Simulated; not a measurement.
# SiH− (triplet): one geometry, many settings at distance Si1–H2 = 3.507 Å

What do other methods and options give for SiH− (triplet) at this geometry, and how long do they take?

Method: the settings change from run to run; program: unnamed code, Gaussian basis.

13 further runs of the same task are left out: 1 for a known fault of the program, 8 that didn't finish, 4 set aside as unsound or not needed. Runs told in other sessions of the task aren't counted.

### Step 1. The system

The geometry derives from a PBE0/def2-TZVPD stationary point (not a proven minimum). One bond is set to the value named and the two fragments are kept rigid.

2 atoms, charge -1, spin multiplicity 3.

Atoms are counted from 1 here; the program's logs count them from 0.

No contacts short enough for the rule that draws bonds.

### Step 2. HF (UHF)/def2-SVP

in.yaml

```yaml
crystal:
  periodic: [false, false, false]
  atoms:
    - {symbol: Si, position_ang: [0.000000, 0.000000, 0.000000]}
    - {symbol: H, position_ang: [0.000000, 0.000000, 3.507000]}
basis:
  gaussian: {orbitals: def2-SVP}
total_charge: -1
magnetization: {spin_polarized: true, initial_magnetization: 2}
hamiltonian: {xc: hf}
scf: {lower_state_search: full}
output: {orbitals: {seedname: orbitals}}
```

Launch:

```sh
$ dft run in.yaml --threads 1 --pin off --events-out ev --progress --plain --max-ram 2393MiB
```

Output:

```text
Functional definition: HF
  name "HF"
  cite "Fock, Z. Phys. 61, 126 (1930) doi:10.1007/BF01340294"
  parent pbe
  exchange = exact_x
  correlation = 0
220 factors; integrals over basis functions are off by at most 1.1e-4 eV
mean field evaluation 1: about -7869.4542 eV, gradient 8.6e0 eV
mean field evaluation 2: about -7869.4554 eV, gradient 8.6e0 eV
mean field evaluation 4: about -7870.5955 eV, gradient 8.4e-1 eV
mean field evaluation 8: about -7870.5938 eV, gradient 2.1e-1 eV
mean field evaluation 16: about -7870.3358 eV, gradient 5.2e0 eV
mean field evaluation 32: about -7870.8577 eV, gradient 5.7e-2 eV
mean field evaluation 64: about -7870.8443 eV, gradient 3.6e-1 eV
mean field evaluation 96: about -7840.2454 eV, gradient 1.0e1 eV
mean field evaluation 128: about -7869.8245 eV, gradient 1.7e-5 eV
mean field evaluation 160: about -7869.5741 eV, gradient 9.2e-1 eV
mean field -7871.47971061 eV, -289.2715438842 hartree, gradient 2.5e-5 eV, S^2 2.903928; 15 other end points of the search recorded, 0 dependent functions left out
reference -7871.47971061 eV, -289.2715438842 hartree; 9, 7 occupied and 14, 16 virtual orbitals, 220 factors
Total energy: -7871.47971061 eV, -289.2715438842 hartree
```

Run time: 0.33 s. Hardware: 1 thread of Arm Neoverse V1, shared host.

From the report: ⟨S²⟩ of the determinant 2.904 (pure triplet: 2.00). The determinant of HF (⟨S²⟩ 2.90) is far from a pure spin state, so its energy mixes those of several spin states; that is harmless only where they are near-degenerate.

### Step 3. CCSDT(Q)/B on ROHF/6-31++G**

in.yaml

```yaml
crystal:
  periodic: [false, false, false]
  atoms:
    - {symbol: Si, position_ang: [0.000000, 0.000000, 0.000000]}
    - {symbol: H, position_ang: [0.000000, 0.000000, 3.507000]}
basis:
  gaussian: {orbitals: "6-31++G**"}
total_charge: -1
magnetization: {spin_polarized: false, initial_magnetization: 2}
correlation: {method: ccsdt_q_b, electrons: valence}
scf: {lower_state_search: off}
```

The command is unchanged.

Output, cut to the lines that bear on the results:

```text
Functional definition: HF
  name "HF"
  cite "Fock, Z. Phys. 61, 126 (1930) doi:10.1007/BF01340294"
  parent pbe
[...]
400 factors; integrals over basis functions are off by at most 1.8e-7 eV
[...]
mean field -7873.28816473 eV, -289.3380033476 hartree, gradient 1.8e-6 eV, S^2 2.000000; 0 other end points of the search recorded, 0 dependent functions left out
5 core orbitals not correlated: weight in the atoms' cores, before any rotation towards them, 1.000 or more for the frozen orbitals, at most 0.000 for the correlated occupied ones
reference -7873.28816473 eV, -289.3380033476 hartree; 4, 2 occupied and 20, 22 virtual orbitals, 400 factors
second order -1.70603741 eV of doubles, -0.04950519 eV of singles
cycle   1  -2.17863841 eV  change   -4.2e-1 eV  update   1.0e-1
[...]
cycle  29  -2.81068861 eV  change    2.9e-7 eV  update   3.0e-7
perturbative correction -0.00862833 eV, -0.0003170851 hartree
Total energy: -7876.10748167 eV, -289.4416113341 hartree
Checks for a lower state left out: stability, starts, cluster_reference, orbital_swaps, neighbouring_geometries, increment
```

Run time: 2.7 s. Hardware: 1 thread of Arm Neoverse V1, shared host.

From the report: correlation -2.8193 eV; T1 0.146; largest double amplitude 0.17.

### Step 4. CISDT/aug-cc-pVDZ

in.yaml

```yaml
crystal:
  periodic: [false, false, false]
  atoms:
    - {symbol: Si, position_ang: [0.000000, 0.000000, 0.000000]}
    - {symbol: H, position_ang: [0.000000, 0.000000, 3.507000]}
basis:
  gaussian: {orbitals: aug-cc-pVDZ}
total_charge: -1
magnetization: {spin_polarized: false, initial_magnetization: 2}
correlation: {active_space: {ras: {orbitals: [2, 2, 27], electrons: 6, max_holes: 3, max_particles: 3}, fixed_orbitals: true}}
accuracy: high
scf: {lower_state_search: off}
```

The command is unchanged.

Output:

```text
Functional definition: HF
  name "HF"
  cite "Fock, Z. Phys. 61, 126 (1930) doi:10.1007/BF01340294"
  parent pbe
  exchange = exact_x
  correlation = 0
these checks for a lower state are left out or cut short: stability, starts, cluster_reference, orbital_swaps, neighbouring_geometries, increment
611 factors; integrals over basis functions are off by at most 4.0e-9 eV
mean field evaluation 1: about -7869.9901 eV, gradient 1.4e1 eV
mean field evaluation 2: about -7870.0120 eV, gradient 1.4e1 eV
mean field evaluation 4: about -7873.1767 eV, gradient 6.8e0 eV
mean field evaluation 8: about -7873.7851 eV, gradient 1.6e-1 eV
mean field evaluation 16: about -7873.8055 eV, gradient 1.6e-8 eV
mean field -7873.80549162 eV, -289.3570147599 hartree, gradient 1.6e-8 eV, S^2 2.000000; 0 other end points of the search recorded, 0 dependent functions left out
reference -7873.80549162 eV, -289.3570147599 hartree; 9, 7 occupied and 27, 29 virtual orbitals, 611 factors
state -7877.07913412 eV, -289.4773189028 hartree
Total energy: -7877.07913412 eV, -289.4773189028 hartree
Checks for a lower state left out: stability, starts, cluster_reference, orbital_swaps, neighbouring_geometries, increment
```

Run time: 3.1 s. Hardware: 1 thread of Arm Neoverse V1, shared host.

From the report: 119,992 determinants.

### Step 5. HF (ROHF)/cc-pVTZ

in.yaml

```yaml
crystal:
  periodic: [false, false, false]
  atoms:
    - {symbol: Si, position_ang: [0.000000, 0.000000, 0.000000]}
    - {symbol: H, position_ang: [0.000000, 0.000000, 3.507000]}
basis:
  gaussian: {orbitals: cc-pVTZ, point_charges: [{charge: -1.00, position_ang: [3.042, 0.119, 0.691]}]}
total_charge: -1
magnetization: {spin_polarized: false, initial_magnetization: 2}
hamiltonian: {xc: hf}
output: {forces: true, orbitals: {seedname: orbitals}}
```

Launched as before.

Output, cut to the lines that bear on the results:

```text
Functional definition: HF
  name "HF"
  cite "Fock, Z. Phys. 61, 126 (1930) doi:10.1007/BF01340294"
  parent pbe
[...]
415 factors; their error is unknown
[...]
mean field -7870.35346154 eV, -289.2301549943 hartree, gradient 7.5e-6 eV, S^2 2.000000; 3 other end points of the search recorded, 0 dependent functions left out
[...]
reference -7870.35346154 eV, -289.2301549943 hartree; 9, 7 occupied and 39, 41 virtual orbitals, 415 factors
Total energy: -7870.35346154 eV, -289.2301549943 hartree
Atom 0 at     0.000000     0.000000     0.000000 Å, force     0.316116     0.012366     0.310616 eV/Å
Atom 1 at     0.000000     0.000000     3.507000 Å, force    -0.308639    -0.012073     0.046899 eV/Å
Dipole moment:     0.374317     0.014643    -2.573904 e Å
```

Wall time 0.48 s (1 thread of Arm Neoverse V1, shared host).

### Step 6. NEVPT2(6,7)/def2-mTZVP

in.yaml

```yaml
crystal:
  periodic: [false, false, false]
  atoms:
    - {symbol: Si, position_ang: [0.000000, 0.000000, 0.000000]}
    - {symbol: H, position_ang: [0.000000, 0.000000, 3.507000]}
basis:
  gaussian: {orbitals: def2-mTZVP}
total_charge: -1
magnetization: {spin_polarized: false, initial_magnetization: 2}
correlation: {method: sc_nevpt2, electrons: valence, active_space: {window: {electrons: 6, orbitals: 7}}}
output: {forces: true}
```

Launched as before.

Output, cut to the lines that bear on the results:

```text
Functional definition: HF
  name "HF"
  cite "Fock, Z. Phys. 61, 126 (1930) doi:10.1007/BF01340294"
  parent pbe
[...]
220 factors; integrals over basis functions are off by at most 1.2e-4 eV
[...]
mean field -7873.47677588 eV, -289.3449346792 hartree, gradient 2.1e-6 eV, S^2 2.000000; 9 other end points of the search recorded, 0 dependent functions left out
reference -7873.47677588 eV, -289.3449346792 hartree; 9, 7 occupied and 16, 18 virtual orbitals, 220 factors
state -7874.88040114 eV, -289.3965169561 hartree
state -7874.88040114 eV, -289.3965169561 hartree; corrected -7875.81625139 eV, -289.4309088186 hartree
[...]
WARN: the results are in doubt because close orbitals or states may skew the forces
Total energy: -7875.81625139 eV, -289.4309088186 hartree
Atom 0 at     0.000000     0.000000     0.000000 Å, force     0.000000    -0.000000     0.531076 eV/Å
Atom 1 at     0.000000     0.000000     3.507000 Å, force    -0.000000     0.000000    -0.531076 eV/Å
Dipole moment:    -0.000353     0.010722    -0.667618 e Å
In doubt: close orbitals or states may skew the forces
```

Run time: 16 s. Hardware: 1 thread of Arm Neoverse V1, shared host.

From the report: 1,225 determinants; active occupations 1.98, 1.63, 1.00, 1.00, 0.37, 0.01, 0.01. The program marks this result as in doubt; its last lines say why.

### Step 7. The runs in one table

 † marks a result that the program doubts.

```csv
level,correlated,functions,energy (eV),time
HF (UHF)/def2-SVP,,23,-7871.4797,0.33 s
CCSDT(Q)/B on ROHF/6-31++G**,valence,29,-7876.1075,2.7 s
CISDT/aug-cc-pVDZ,valence,36,-7877.0791,3.1 s
HF (ROHF)/cc-pVTZ (beside a point charge),,48,-7870.3535,0.48 s
"NEVPT2(6,7)/def2-mTZVP †",valence,25,-7875.8163,16 s
```

### Step 8. Summary of results

| quantity | value |
| --- | --- |
| runs | 5 |
| quickest | HF (UHF)/def2-SVP, 0.33 s |
| slowest | NEVPT2(6,7)/def2-mTZVP †, 16 s |

**Reading.** Total energies in different bases, with other cores or another treatment of relativity can't be set against each other. NEVPT2(6,7)/def2-mTZVP † took 47 times as long as HF (UHF)/def2-SVP; the jobs differ in more than the method.
